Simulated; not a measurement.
Question: CdTe (zinc blende, F-43m) is relaxed with PBE (plane waves, PAW). What lattice parameters of the conventional cell result?

Answer: a = 6.619 Å.

Question: Is it a metal or does it have a gap at this level?

Answer: A gap of 0.58 eV, direct.

Measured, for comparison: gap (eV) 1.63 [direct; static lattice; as given in Anna Miglio, Véronique Brousseau-Couture, Emile Godbout et al., npj Computational Materials (2020), arXiv:2011.12765] against 0.58; a (Å) 6.480 [room temperature; as given in M J Lucero, T M Henderson, G E Scuseria, Journal of Physics Condensed Matter (2012), arXiv:1111.4515] against 6.619. The calculation is for a static lattice.

The PBE relaxation kept the symmetry of its start. Scalar-relativistic: spin–orbit coupling is off unless named, which matters more the heavier the elements.

Potentials: the earlier of the program's two PAW sets.
